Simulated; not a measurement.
## BaTiO3: computed property card

BaTiO3:
```
BaTiO3
1.0
    3.98471     0.00000     0.00000
    0.00000     3.98471     0.00000
    0.00000     0.00000     4.20562
Ba Ti O
1 1 3
Direct
  0.50000   0.50000   0.59156
  0.00000   0.00000   0.10878
  0.00000   0.50000   0.06010
  0.50000   0.00000   0.06010
  0.00000   0.00000   0.53945
```

Space group P4mm (No. 99); conventional cell a = 3.985 Å, b = 3.985 Å, c = 4.206 Å, α = 90.00°, β = 90.00°, γ = 90.00°.

Method: PBE in a plane-wave PAW code. Structure relaxed to zero pressure with the same functional. Other levels are named where they apply.

### Cell and energy

* **Volume per atom**: 13.36 Å³
* **Density**: 5.80 g/cm³
* **Formation energy from the elements (no fitted shifts)**: -3083 meV/atom

### Electronic structure

Band gap: 1.85 eV (indirect)
Valence-band maximum: at A
Conduction-band minimum: at Γ
Smallest direct gap on the standard path: 2.39 eV
Electron effective mass: 0.45, 0.45, 9.3 mₑ (principal values)
Electron effective mass with spin–orbit coupling: 0.45, 0.45, 9.2 mₑ (principal values)
Hole effective mass: 0.87, 0.87, 27 mₑ (principal values)
Hole effective mass with spin–orbit coupling: 0.87, 0.87, 27 mₑ (principal values)
Gap with spin–orbit coupling: 1.85 eV

### Mechanics

* **Bulk modulus (Birch–Murnaghan fit)**: 78.6 GPa
* **Pressure derivative B′**: 13.1

Measured values beside these (the calculation is for a static lattice, so differences also hold thermal and zero-point effects unless the basis says static lattice):

```tsv
quantity	measured	PBE	basis and source
gap (eV)	3.26	1.85 (1.85 with spin–orbit coupling)	optical gap; temperature not stated; as given in Jiangang He, Cesare Franchini, Journal of Physics Condensed Matter (2017), arXiv:1706.08159
```

Symmetry was held in the PBE relaxation. The run is not spin-polarised. The references are the lowest solids computed at this level, not always the standard phases (solids in place of the gases). Spin–orbit coupling is left out wherever it is not named.

Potentials: the earlier of the program's two PAW sets.
